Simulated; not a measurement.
# Co, first-principles data

Co:
```cif
data_Co2
_chemical_formula_sum 'Co2'
_space_group_name_H-M_alt 'P 1'
_space_group_IT_number 1
_cell_length_a 2.49516
_cell_length_b 2.49516
_cell_length_c 4.02931
_cell_angle_alpha 90.000
_cell_angle_beta 90.000
_cell_angle_gamma 120.000
loop_
_space_group_symop_operation_xyz
  'x, y, z'
loop_
_atom_site_label
_atom_site_type_symbol
_atom_site_fract_x
_atom_site_fract_y
_atom_site_fract_z
_atom_site_occupancy
Co1 Co 0.66667 0.33333 0.25000 1
Co2 Co 0.33333 0.66667 0.75000 1
```
The run is spin-polarised; directions of the spins, atom by atom: ↑ ↑.

Space group P6_3/mmc (No. 194), hcp (Mg type); conventional cell a = 2.4952 Å, b = 2.4952 Å, c = 4.0293 Å, α = 90.00°, β = 90.00°, γ = 120.00°.

Method: plane-wave PAW PBE. Geometry: relaxed at this level of theory. Other levels are named where they apply.

**Cell and energy**

* **Volume per atom**: 10.86 Å³
* **Density**: 9.01 g/cm³

**Electronic structure**

- Electronic character: metallic (no gap)
- Density of states at the Fermi level: 0.87 states/eV per atom (mean over ±0.08 eV)

**Magnetism**

- Magnetic order: ferromagnetic
- Net moment: 1.62 μB per atom

Measured values beside these (the calculation is for a static lattice, so differences also hold thermal and zero-point effects unless the basis says static lattice):

| quantity | measured | PBE | basis and source |
|---|---|---|---|
| V (Å³/atom) | 10.96 | 10.86 | static lattice; 0 K; as given in K. Lejaeghere, V. Van Speybroeck, G. Van Oost et al., Critical reviews in solid state and materials sciences (2013), arXiv:1204.2733 |

The cell was relaxed with PBE under the symmetry of its start. Spin order of the final state: ferromagnetic, chosen from 5 collinear starts compared on coarse meshes (ties went to the first, and starts can fall back to one state), not a proven ground state. Textbook magnetic order: ferromagnetic. Axis ratios of metals converge slowly with the k-mesh, so a and c are less sure than the volume.

Potentials: the earlier of the program's two PAW sets.
